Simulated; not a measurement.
# NaO+ (singlet): wave-function methods side by side, cc-pVDZ

Aim: climb from Hartree-Fock through coupled cluster for NaO+ (singlet) at one geometry and basis, and see what each rung misses.

Program: an electronic-structure code, Gaussian basis. Level of theory: cc-pVDZ, core rule «outside noble gas», up to 6 orbitals frozen. These are calculated values, not measurements.

Plan: UHF; CCSD(T) on RHF; CCSD(T) on UHF; BCCD(T) on RHF; CISD; CCSDT(Q) on RHF; CCSDT(Q) on UHF; CISDTQ; CCSDTQ on RHF; Full CI.

19 further runs of the same task are left out: 7 for a known fault of the program, 4 that didn't finish, 8 set aside as unsound or not needed.

## (1) What is computed

The geometry is a PBE0/def2-TZVP stationary point (not a proven minimum) of the parent state, kept for this charge and spin.

2 atoms, charge 1, spin multiplicity 1.

Atoms are counted from 1 here; the program's logs count them from 0.

Bond lengths: O1–Na2 2.517 Å.

In the tables R marks a restricted determinant and U an unrestricted one; energies count from the table's Hartree-Fock row.

## (2) UHF

File in.yaml:

```yaml
crystal:
  periodic: [false, false, false]
  atoms:
    - {symbol: O, position_ang: [0.000000, 0.000000, 0.000000]}
    - {symbol: Na, position_ang: [0.000000, 0.000000, 2.517400]}
basis:
  gaussian: {orbitals: cc-pVDZ}
total_charge: 1
magnetization: {spin_polarized: true, initial_magnetization: 0}
hamiltonian: {xc: hf}
output: {orbitals: {seedname: orbitals}}
```

On the command line:

```
dft run in.yaml --threads 1 --pin off --events-out ev --progress --plain --max-ram 2393MiB
```

Output:

```text
Functional definition: HF
  name "HF"
  cite "Fock, Z. Phys. 61, 126 (1930) doi:10.1007/BF01340294"
  parent pbe
  exchange = exact_x
  correlation = 0
295 factors; integrals over basis functions are off by at most 6.0e-4 eV
mean field evaluation 1: about -6430.0065 eV, gradient 1.8e1 eV
mean field evaluation 2: about -6430.0081 eV, gradient 1.8e1 eV
mean field evaluation 4: about -6431.3497 eV, gradient 2.3e-1 eV
mean field evaluation 8: about -6431.3500 eV, gradient 6.4e-4 eV
mean field evaluation 16: about -6433.7680 eV, gradient 1.5e0 eV
mean field evaluation 32: about -6431.3466 eV, gradient 2.4e-1 eV
mean field evaluation 64: about -6433.4849 eV, gradient 6.7e-2 eV
mean field evaluation 96: about -6433.4947 eV, gradient 2.5e-2 eV
mean field evaluation 128: about -6431.3500 eV, gradient 4.8e-3 eV
mean field -6433.78710548 eV, -236.4373151487 hartree, gradient 5.8e-6 eV, S^2 1.005237; 9 other end points of the search recorded, 0 dependent functions left out
reference -6433.78710548 eV, -236.4373151487 hartree; 9, 9 occupied and 23, 23 virtual orbitals, 295 factors
Total energy: -6433.78710548 eV, -236.4373151487 hartree
```

Wall time 1 s (1 thread of Arm Neoverse V1, shared host).

From the report: ⟨S²⟩ of the determinant 1.005 (pure singlet: 0.00). The determinant is far from a pure spin state, so its energy mixes those of several spin states (harmless only where they are near-degenerate, as at dissociation).

The unrestricted solution breaks the spin symmetry, so the restricted determinant is unstable here.

## (3) CCSD(T) on RHF

File in.yaml:

```yaml
crystal:
  periodic: [false, false, false]
  atoms:
    - {symbol: O, position_ang: [0.000000, 0.000000, 0.000000]}
    - {symbol: Na, position_ang: [0.000000, 0.000000, 2.517400]}
basis:
  gaussian: {orbitals: cc-pVDZ}
total_charge: 1
magnetization: {spin_polarized: false}
correlation: {method: ccsd_t, electrons: outside_noble_gas}
output: {forces: true}
```

The command is unchanged.

Output:

```text
Functional definition: HF
  name "HF"
  cite "Fock, Z. Phys. 61, 126 (1930) doi:10.1007/BF01340294"
  parent pbe
  exchange = exact_x
  correlation = 0
295 factors; integrals over basis functions are off by at most 6.0e-4 eV
mean field evaluation 1: about -6430.0065 eV, gradient 2.6e1 eV
mean field evaluation 2: about -6430.0081 eV, gradient 2.6e1 eV
mean field evaluation 4: about -6431.3497 eV, gradient 3.2e-1 eV
mean field evaluation 8: about -6431.3500 eV, gradient 8.3e-5 eV
mean field evaluation 16: about -6428.0440 eV, gradient 3.0e1 eV
mean field evaluation 32: about -6430.8371 eV, gradient 5.0e-1 eV
mean field evaluation 64: about -6431.3493 eV, gradient 5.0e-1 eV
mean field evaluation 96: about -6431.3500 eV, gradient 1.1e-2 eV
mean field -6431.35000240 eV, -236.3477532624 hartree, gradient 9.4e-7 eV, S^2 0.000000; 9 other end points of the search recorded, 0 dependent functions left out; unrestricted orbitals would lower it
mean field evaluation 128: about -6433.7859 eV, gradient 2.3e-1 eV
determinant -6431.35000240 eV, -236.3477532624 hartree, with singles and doubles -6435.54063615 eV, -236.5017562126 hartree
determinant -6430.78898781 eV, -236.3271363566 hartree, with singles and doubles -6435.09732414 eV, -236.4854647965 hartree
determinant -6431.35000240 eV, -236.3477532624 hartree, with singles and doubles -6435.55277692 eV, -236.5022023773 hartree
determinant -6430.78898781 eV, -236.3271363566 hartree, with singles and doubles -6435.11159834 eV, -236.4859893637 hartree
mean field evaluation 160: about -6431.3500 eV, gradient 1.6e-6 eV
unrestricted determinant -6433.78710546 eV, -236.4373151483 hartree, S^2 1.0052
6 core orbitals not correlated: weight in the atoms' cores, before any rotation towards them, 1.000 or more for the frozen orbitals, at most 0.000 for the correlated occupied ones
reference -6431.35000240 eV, -236.3477532624 hartree; 3, 3 occupied and 23, 23 virtual orbitals, 295 factors
second order -3.29050259 eV of doubles, -0.00000000 eV of singles
cycle   1  -4.20277611 eV  change   -1.6e-6 eV  update   3.0e-6
cycle   2  -4.20277782 eV  change   -1.7e-6 eV  update   2.2e-6
cycle   3  -4.20278197 eV  change   -4.1e-6 eV  update   1.8e-6
cycle   4  -4.20278579 eV  change   -3.8e-6 eV  update   1.3e-6
cycle   5  -4.20279298 eV  change   -7.2e-6 eV  update   1.1e-6
cycle   6  -4.20279497 eV  change   -2.0e-6 eV  update   5.5e-7
cycle   7  -4.20279643 eV  change   -1.5e-6 eV  update   3.0e-7
cycle   8  -4.20279662 eV  change   -2.0e-7 eV  update   1.8e-7
perturbative correction -0.19084830 eV, -0.0070135457 hartree
the calculation of the forces begins
Total energy: -6435.74364732 eV, -236.5092167352 hartree
Atom 0 at     0.000000     0.000000     0.000000 Å, force     0.000000     0.000000    -0.075990 eV/Å
Atom 1 at     0.000000     0.000000     2.517400 Å, force    -0.000000     0.000000     0.075990 eV/Å
Dipole moment:    -0.000000    -0.000000     0.963371 e Å
```

Run time: 0.84 s. Hardware: 1 thread of Arm Neoverse V1, shared host.

From the report: correlation -4.3936 eV; T1 0.006; largest double amplitude 0.30.

## (4) CCSD(T) on UHF

in.yaml, as its differences from that of step 3:

```diff
@@ -8,3 +8,3 @@
 total_charge: 1
-magnetization: {spin_polarized: false}
+magnetization: {spin_polarized: true, initial_magnetization: 0}
 correlation: {method: ccsd_t, electrons: outside_noble_gas}
```

Launched as before.

Output:

```text
Functional definition: HF
  name "HF"
  cite "Fock, Z. Phys. 61, 126 (1930) doi:10.1007/BF01340294"
  parent pbe
  exchange = exact_x
  correlation = 0
295 factors; integrals over basis functions are off by at most 6.0e-4 eV
mean field evaluation 1: about -6430.0065 eV, gradient 1.8e1 eV
mean field evaluation 2: about -6430.0081 eV, gradient 1.8e1 eV
mean field evaluation 4: about -6431.3497 eV, gradient 2.3e-1 eV
mean field evaluation 8: about -6431.3500 eV, gradient 6.4e-4 eV
mean field evaluation 16: about -6433.7678 eV, gradient 1.4e0 eV
mean field evaluation 32: about -6433.7868 eV, gradient 1.1e-1 eV
mean field evaluation 64: about -6431.8643 eV, gradient 1.6e1 eV
mean field evaluation 96: about -6433.7871 eV, gradient 5.9e-7 eV
mean field evaluation 128: about -6433.7863 eV, gradient 1.6e-1 eV
mean field evaluation 160: about -6433.4850 eV, gradient 6.1e-4 eV
mean field evaluation 192: about -6433.4850 eV, gradient 3.2e-4 eV
mean field evaluation 224: about -6433.4850 eV, gradient 1.4e-3 eV
mean field evaluation 256: about -6433.4835 eV, gradient 3.9e-1 eV
mean field evaluation 288: about -6431.3500 eV, gradient 8.3e-4 eV
mean field evaluation 320: about -6433.4446 eV, gradient 3.7e0 eV
mean field evaluation 352: about -6430.7890 eV, gradient 3.7e-4 eV
mean field -6433.78710548 eV, -236.4373151487 hartree, gradient 1.4e-6 eV, S^2 1.005237; 16 other end points of the search recorded, 0 dependent functions left out
determinant -6433.78710548 eV, -236.4373151487 hartree, with singles and doubles -6437.37051176 eV, -236.5690029009 hartree
determinant -6433.48495411 eV, -236.4262112910 hartree, with singles and doubles -6437.05322796 eV, -236.5573429362 hartree
determinant -6431.35000240 eV, -236.3477532624 hartree, with singles and doubles -6435.54009928 eV, -236.5017364830 hartree
determinant -6430.78898781 eV, -236.3271363566 hartree, with singles and doubles -6435.09632817 eV, -236.4854281952 hartree
determinant -6433.78710548 eV, -236.4373151487 hartree, with singles and doubles -6437.40568868 eV, -236.5702956286 hartree
determinant -6433.48495411 eV, -236.4262112910 hartree, with singles and doubles -6437.08359737 eV, -236.5584589915 hartree
6 core orbitals not correlated: weight in the atoms' cores, before any rotation towards them, 1.000 or more for the frozen orbitals, at most 0.000 for the correlated occupied ones
reference -6433.78710548 eV, -236.4373151487 hartree; 3, 3 occupied and 23, 23 virtual orbitals, 295 factors
second order -2.77878083 eV of doubles, -0.00000000 eV of singles
cycle   1  -3.61858409 eV  change   -8.9e-7 eV  update   1.3e-6
cycle   2  -3.61858481 eV  change   -7.2e-7 eV  update   6.9e-7
cycle   3  -3.61858528 eV  change   -4.7e-7 eV  update   3.6e-7
cycle   4  -3.61858537 eV  change   -9.5e-8 eV  update   1.1e-7
perturbative correction -0.29838473 eV, -0.0109654366 hartree
WARN: the results are in doubt because among natural orbitals full CI differs from the method by +2.240 eV
the calculation of the forces begins
Total energy: -6437.70407558 eV, -236.5812611450 hartree
Atom 0 at     0.000000     0.000000     0.000000 Å, force     0.000000    -0.000000    -0.101660 eV/Å
Atom 1 at     0.000000     0.000000     2.517400 Å, force     0.000000     0.000000     0.101660 eV/Å
Dipole moment:    -0.000000     0.000000     0.961274 e Å
In doubt: among natural orbitals full CI differs from the method by +2.240 eV
```

It took 2.2 s on 1 thread of Arm Neoverse V1, shared host.

From the report: ⟨S²⟩ of the determinant 1.005 (pure singlet: 0.00); correlation -3.9170 eV; T1 0.007; largest double amplitude 0.26. The determinant is far from a pure spin state, so its energy mixes those of several spin states (harmless only where they are near-degenerate, as at dissociation). Mind the lines of doubt at the end of the log.

## (5) BCCD(T) on RHF

File in.yaml:

```yaml
crystal:
  periodic: [false, false, false]
  atoms:
    - {symbol: O, position_ang: [0.000000, 0.000000, 0.000000]}
    - {symbol: Na, position_ang: [0.000000, 0.000000, 2.517400]}
basis:
  gaussian: {orbitals: cc-pVDZ}
total_charge: 1
magnetization: {spin_polarized: false}
correlation: {method: bccd_t, electrons: outside_noble_gas}
```

Same command.

Output:

```text
Functional definition: HF
  name "HF"
  cite "Fock, Z. Phys. 61, 126 (1930) doi:10.1007/BF01340294"
  parent pbe
  exchange = exact_x
  correlation = 0
295 factors; integrals over basis functions are off by at most 6.0e-4 eV
mean field evaluation 1: about -6430.0065 eV, gradient 2.6e1 eV
mean field evaluation 2: about -6430.0081 eV, gradient 2.6e1 eV
mean field evaluation 4: about -6431.3497 eV, gradient 3.2e-1 eV
mean field evaluation 8: about -6431.3500 eV, gradient 8.3e-5 eV
mean field evaluation 16: about -6428.0440 eV, gradient 3.0e1 eV
mean field evaluation 32: about -6430.8371 eV, gradient 5.0e-1 eV
mean field evaluation 64: about -6431.3493 eV, gradient 5.0e-1 eV
mean field evaluation 96: about -6431.3500 eV, gradient 1.1e-2 eV
mean field -6431.35000240 eV, -236.3477532624 hartree, gradient 9.4e-7 eV, S^2 0.000000; 9 other end points of the search recorded, 0 dependent functions left out; unrestricted orbitals would lower it
mean field evaluation 128: about -6433.7859 eV, gradient 2.3e-1 eV
determinant -6431.35000240 eV, -236.3477532624 hartree, with singles and doubles -6435.54063615 eV, -236.5017562126 hartree
determinant -6430.78898781 eV, -236.3271363566 hartree, with singles and doubles -6435.09732414 eV, -236.4854647965 hartree
determinant -6431.35000240 eV, -236.3477532624 hartree, with singles and doubles -6435.55277692 eV, -236.5022023773 hartree
determinant -6430.78898781 eV, -236.3271363566 hartree, with singles and doubles -6435.11159834 eV, -236.4859893637 hartree
mean field evaluation 160: about -6431.3500 eV, gradient 1.6e-6 eV
unrestricted determinant -6433.78710546 eV, -236.4373151483 hartree, S^2 1.0052
6 core orbitals not correlated: weight in the atoms' cores, before any rotation towards them, 1.000 or more for the frozen orbitals, at most 0.000 for the correlated occupied ones
reference -6431.35000240 eV, -236.3477532624 hartree; 3, 3 occupied and 23, 23 virtual orbitals, 295 factors
second order -3.29050259 eV of doubles, -0.00000000 eV of singles
cycle   1  -4.20201216 eV  change    7.6e-4 eV  update   1.0e-3
cycle   2  -4.20190527 eV  change    1.1e-4 eV  update   1.5e-4
cycle   3  -4.20196201 eV  change   -5.7e-5 eV  update   5.3e-5
cycle   4  -4.20197956 eV  change   -1.8e-5 eV  update   1.3e-5
cycle   5  -4.20198658 eV  change   -7.0e-6 eV  update   7.1e-6
cycle   6  -4.20198517 eV  change    1.4e-6 eV  update   5.4e-6
perturbative correction -0.19153010 eV, -0.0070386013 hartree
Total energy: -6435.74351767 eV, -236.5092119706 hartree
```

Run time: 0.72 s. Hardware: 1 thread of Arm Neoverse V1, shared host.

From the report: correlation -4.3935 eV; largest double amplitude 0.30.

## (6) CISD

in.yaml, as its differences from that of step 5:

```diff
@@ -8,3 +8,2 @@
 total_charge: 1
-magnetization: {spin_polarized: false}
-correlation: {method: bccd_t, electrons: outside_noble_gas}
+correlation: {active_space: {ras: {orbitals: [3, 0, 23], electrons: 6, max_holes: 2, max_particles: 2}, fixed_orbitals: true}}
```

Launched as before.

Output:

```text
Functional definition: HF
  name "HF"
  cite "Fock, Z. Phys. 61, 126 (1930) doi:10.1007/BF01340294"
  parent pbe
  exchange = exact_x
  correlation = 0
295 factors; integrals over basis functions are off by at most 6.0e-4 eV
mean field evaluation 1: about -6430.0065 eV, gradient 2.6e1 eV
mean field evaluation 2: about -6430.0081 eV, gradient 2.6e1 eV
mean field evaluation 4: about -6431.3497 eV, gradient 3.2e-1 eV
mean field evaluation 8: about -6431.3500 eV, gradient 8.3e-5 eV
mean field evaluation 16: about -6431.3500 eV, gradient 1.4e-4 eV
mean field evaluation 32: about -6430.8371 eV, gradient 5.2e-1 eV
mean field evaluation 64: about -6430.7890 eV, gradient 1.7e-3 eV
mean field -6431.35000240 eV, -236.3477532624 hartree, gradient 9.4e-7 eV, S^2 0.000000; 9 other end points of the search recorded, 0 dependent functions left out
reference -6431.35000240 eV, -236.3477532624 hartree; 9, 9 occupied and 23, 23 virtual orbitals, 295 factors
state -6435.35141311 eV, -236.4948023941 hartree
Total energy: -6435.35141311 eV, -236.4948023941 hartree
```

Wall time 0.75 s (1 thread of Arm Neoverse V1, shared host).

From the report: 1,762 determinants.

## (7) CCSDT(Q) on RHF

in.yaml, as its differences from that of step 6:

```diff
@@ -8,2 +8,3 @@
 total_charge: 1
-correlation: {active_space: {ras: {orbitals: [3, 0, 23], electrons: 6, max_holes: 2, max_particles: 2}, fixed_orbitals: true}}
+magnetization: {spin_polarized: false}
+correlation: {method: ccsdt_q, electrons: outside_noble_gas}
```

Launched as before.

Output:

```text
Functional definition: HF
  name "HF"
  cite "Fock, Z. Phys. 61, 126 (1930) doi:10.1007/BF01340294"
  parent pbe
  exchange = exact_x
  correlation = 0
534 factors; integrals over basis functions are off by at most 1.4e-7 eV
mean field evaluation 1: about -6430.0065 eV, gradient 2.6e1 eV
mean field evaluation 2: about -6430.0081 eV, gradient 2.6e1 eV
mean field evaluation 4: about -6431.3499 eV, gradient 3.2e-1 eV
mean field evaluation 8: about -6431.3500 eV, gradient 8.3e-5 eV
mean field evaluation 16: about -6428.0437 eV, gradient 3.0e1 eV
mean field evaluation 32: about -6430.8372 eV, gradient 5.0e-1 eV
mean field evaluation 64: about -6431.3493 eV, gradient 5.0e-1 eV
mean field evaluation 96: about -6431.3500 eV, gradient 1.9e-3 eV
mean field -6431.35004823 eV, -236.3477549468 hartree, gradient 9.4e-7 eV, S^2 0.000000; 9 other end points of the search recorded, 0 dependent functions left out; unrestricted orbitals would lower it
mean field evaluation 128: about -6433.7867 eV, gradient 1.3e-1 eV
determinant -6431.35004823 eV, -236.3477549468 hartree, with singles and doubles -6435.54068949 eV, -236.5017581724 hartree
determinant -6430.78902954 eV, -236.3271378901 hartree, with singles and doubles -6435.09736086 eV, -236.4854661461 hartree
determinant -6431.35004823 eV, -236.3477549468 hartree, with singles and doubles -6435.55283228 eV, -236.5022044120 hartree
determinant -6430.78902954 eV, -236.3271378901 hartree, with singles and doubles -6435.11164899 eV, -236.4859912250 hartree
unrestricted determinant -6433.78715081 eV, -236.4373168146 hartree, S^2 1.0052
6 core orbitals not correlated: weight in the atoms' cores, before any rotation towards them, 1.000 or more for the frozen orbitals, at most 0.000 for the correlated occupied ones
reference -6431.35004823 eV, -236.3477549468 hartree; 3, 3 occupied and 23, 23 virtual orbitals, 534 factors
second order -3.29051834 eV of doubles, -0.00000000 eV of singles
cycle   1  -3.73364612 eV  change   -4.4e-1 eV  update   5.0e-2
cycle   2  -3.96487311 eV  change   -2.3e-1 eV  update   3.3e-2
cycle   3  -4.06085560 eV  change   -9.6e-2 eV  update   2.6e-2
cycle   4  -4.14214120 eV  change   -8.1e-2 eV  update   2.3e-2
cycle   5  -4.28567335 eV  change   -1.4e-1 eV  update   1.9e-2
cycle   6  -4.43698261 eV  change   -1.5e-1 eV  update   1.2e-2
cycle   7  -4.43032296 eV  change    6.7e-3 eV  update   6.0e-3
cycle   8  -4.43392134 eV  change   -3.6e-3 eV  update   4.9e-3
cycle   9  -4.43794222 eV  change   -4.0e-3 eV  update   4.7e-3
cycle  10  -4.43496400 eV  change    3.0e-3 eV  update   4.6e-3
cycle  11  -4.44069791 eV  change   -5.7e-3 eV  update   4.6e-3
cycle  12  -4.46262043 eV  change   -2.2e-2 eV  update   4.5e-3
cycle  13  -4.53974239 eV  change   -7.7e-2 eV  update   4.2e-3
cycle  14  -4.58372381 eV  change   -4.4e-2 eV  update   7.5e-3
cycle  15  -4.56501126 eV  change    1.9e-2 eV  update   2.4e-3
cycle  16  -4.57164597 eV  change   -6.6e-3 eV  update   2.3e-3
cycle  17  -4.57239877 eV  change   -7.5e-4 eV  update   1.1e-3
cycle  18  -4.57179688 eV  change    6.0e-4 eV  update   5.8e-4
cycle  19  -4.57183996 eV  change   -4.3e-5 eV  update   2.3e-4
cycle  20  -4.57201154 eV  change   -1.7e-4 eV  update   1.6e-4
cycle  21  -4.57215832 eV  change   -1.5e-4 eV  update   7.2e-5
cycle  22  -4.57204120 eV  change    1.2e-4 eV  update   3.7e-5
cycle  23  -4.57203428 eV  change    6.9e-6 eV  update   2.7e-5
cycle  24  -4.57202838 eV  change    5.9e-6 eV  update   1.0e-5
cycle  25  -4.57202368 eV  change    4.7e-6 eV  update   7.0e-6
cycle  26  -4.57202379 eV  change   -1.2e-7 eV  update   9.9e-6
cycle  27  -4.57202440 eV  change   -6.1e-7 eV  update   5.2e-6
cycle  28  -4.57202394 eV  change    4.6e-7 eV  update   8.1e-7
cycle  29  -4.57202411 eV  change   -1.7e-7 eV  update   2.7e-7
cycle  30  -4.57202425 eV  change   -1.4e-7 eV  update   2.2e-7
cycle  31  -4.57202414 eV  change    1.1e-7 eV  update   2.3e-7
cycle  32  -4.57202400 eV  change    1.4e-7 eV  update   2.1e-7
cycle  33  -4.57202432 eV  change   -3.2e-7 eV  update   4.5e-7
cycle  34  -4.57202445 eV  change   -1.3e-7 eV  update   2.4e-7
cycle  35  -4.57202477 eV  change   -3.2e-7 eV  update   2.0e-7
cycle  36  -4.57202483 eV  change   -5.8e-8 eV  update   2.3e-7
cycle  37  -4.57202484 eV  change   -1.1e-8 eV  update   1.5e-7
cycle  38  -4.57202486 eV  change   -2.0e-8 eV  update   2.0e-7
cycle   1  -4.57202474 eV  update   3.7e-7
cycle   2  -4.57202434 eV  change    3.9e-7 eV  update   2.9e-7
cycle   3  -4.57202355 eV  change    8.0e-7 eV  update   2.5e-7
cycle   4  -4.57202268 eV  change    8.7e-7 eV  update   2.3e-7
cycle   5  -4.57202147 eV  change    1.2e-6 eV  update   2.1e-7
cycle   6  -4.57202085 eV  change    6.2e-7 eV  update   3.3e-7
cycle   7  -4.57202069 eV  change    1.6e-7 eV  update   3.4e-7
cycle   8  -4.57202052 eV  change    1.6e-7 eV  update   2.3e-7
cycle   9  -4.57202023 eV  change    2.9e-7 eV  update   2.1e-7
cycle  10  -4.57201962 eV  change    6.1e-7 eV  update   1.8e-7
cycle  11  -4.57201891 eV  change    7.2e-7 eV  update   9.5e-8
cycle  12  -4.57201858 eV  change    3.3e-7 eV  update   1.5e-7
perturbative correction -0.01003256 eV, -0.0003686898 hartree
WARN: these amplitudes may be one of several solutions (largest doubles amplitude 0.92, level shift 0.00 eV)
Total energy: -6435.93209937 eV, -236.5161422203 hartree
```

It took 2.3 s on 1 thread of Arm Neoverse V1, shared host.

From the report: correlation -4.5821 eV; T1 0.006; largest double amplitude 0.92. The report flags that the cluster equations may have other roots.

(Continued in part 2 of 2.)
